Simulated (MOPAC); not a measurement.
A run for MOPAC: PM6 on LiF, a point of a bond scan (R = 4.997 Å).

```
PM6 1SCF PRECISE CHARGE=0 THREADS=1
FLi

Li    -0.00000000 1    -0.00000000 1    -1.17123669 1
F      0.00000000 1     0.00000000 1     3.82603985 1
```

Output:

```
*******************************************************************************
 **                                                                           **
 **                              MOPAC v23.2.5                                **
 **                                                                           **
 *******************************************************************************
 ** MOPAC's Digital Object Identifier: https://doi.org/10.5281/zenodo.6511958 **
 **                                                                           **
 ** Please cite the open-source release paper for use of this MOPAC version:  **
 ** J. E. Moussa and J. J. P. Stewart (2026)                                  **
 ** MOPAC: An open-source semiempirical molecular orbital program             **
 ** J. Open Source Softw., 11(119), 8025, https://doi.org/10.21105/joss.08025 **
 *******************************************************************************

                              PM6 CALCULATION RESULTS

 *******************************************************************************
 *  PM6        - The PM6 Hamiltonian to be used
 *
 *
 *
 *                 CHARGE ON SYSTEM = 0
 *
 *
 *
 *  PRECISE    - TIGHTER CRITERIA TO BE USED
 *  1SCF       - DO 1 SCF AND THEN STOP
 *  THREADS=1  - MULTI-THREADING NOT USED
 *  T=         - A TIME OF 172800.0 SECONDS REQUESTED
 *  DUMP=N     - RESTART FILE WRITTEN EVERY 7200.0 SECONDS REQUESTED
 *******************************************************************************
PM6 1SCF PRECISE CHARGE=0 THREADS=1
 FLi

   ATOM   CHEMICAL          X               Y               Z
  NUMBER   SYMBOL      (ANGSTROMS)     (ANGSTROMS)     (ANGSTROMS)

     1      Li         -0.00000000  *  -0.00000000  *  -1.17123669  *
     2       F          0.00000000  *   0.00000000  *   3.82603985  *



          CARTESIAN COORDINATES

    NO.       ATOM           X           Y           Z

     1        Li         -0.0000     -0.0000     -1.1712
     2         F          0.0000      0.0000      3.8260

 General Reference for PM6:
 "Optimization of Parameters for Semiempirical Methods V: Modification of NDDO Approximations
 and Application to 70 Elements", J. J. P. Stewart, J. Mol. Mod., 13, 1173-1213 (2007)
 URL: https://link.springer.com/article/10.1007/s00894-007-0233-4

           Empirical Formula: Li F  =     2 atoms



      MOLECULAR POINT GROUP   :   C*v


      RHF CALCULATION, NO. OF DOUBLY OCCUPIED LEVELS = 4


 -------------------------------------------------------------------------------
 PM6 1SCF PRECISE CHARGE=0 THREADS=1
 FLi



     1SCF WAS SPECIFIED, SO BFGS WAS NOT USED
     SCF FIELD WAS ACHIEVED


                              PM6 CALCULATION
                                                       MOPAC v23.2.5 Linux




          FINAL HEAT OF FORMATION =         20.90200 KCAL/MOL =      87.45396 KJ/MOL


          COSMO AREA              =         94.82 SQUARE ANGSTROMS
          COSMO VOLUME            =         65.84 CUBIC ANGSTROMS

          IONIZATION POTENTIAL    =          6.286560 EV
          HOMO LUMO ENERGIES (EV) =         -6.287 -1.917
          NO. OF FILLED LEVELS    =          4
          MOLECULAR WEIGHT        =         25.9384         POINT GROUP:  C*v

          MOLECULAR DIMENSIONS (Angstroms)

            Atom       Atom       Distance
            F     2   Li     1     4.99728
            F     2   Li     1     0.00000
           Li     1    F     2     0.00000


          SCF CALCULATIONS        =          1





   ATOM   CHEMICAL          X               Y               Z
  NUMBER   SYMBOL      (ANGSTROMS)     (ANGSTROMS)     (ANGSTROMS)

     1      Li         -0.00000000  *  -0.00000000  *  -1.17123669  *
     2       F          0.00000000  *   0.00000000  *   3.82603985  *

                             CARTESIAN COORDINATES

   1   Li       -0.000000000    -0.000000000    -1.171236690
   2    F        0.000000000     0.000000000     3.826039850


           Empirical Formula: Li F  =     2 atoms



      MOLECULAR POINT GROUP   :   C*v


                  EIGENVALUES
 -27.41747  -6.29983  -6.28656  -6.28656  -1.91729   0.07315   0.07315   0.09416


              NET ATOMIC CHARGES AND DIPOLE CONTRIBUTIONS

  ATOM NO.   TYPE          CHARGE      No. of ELECS.   s-Pop       p-Pop
    1         Li           0.999729        0.0003     0.00027     0.00000
    2          F          -0.999729        7.9997     2.00000     5.99973
 DIPOLE           X         Y         Z       TOTAL
 POINT-CHG.     0.000     0.000   -23.996    23.996
 HYBRID         0.000     0.000    -0.000     0.000
 SUM            0.000     0.000   -23.996    23.996


          ATOMIC ORBITAL ELECTRON POPULATIONS

     Atom    s        px        py        pz
    1 Li   0.00027   0.00000   0.00000   0.00000
    2  F   2.00000   2.00000   2.00000   1.99973

 **********************
 *                    *
 * JOB ENDED NORMALLY *
 *                    *
 **********************




 == MOPAC DONE ==
```

The run finished.

Cost: roughly 0.08 core-seconds.
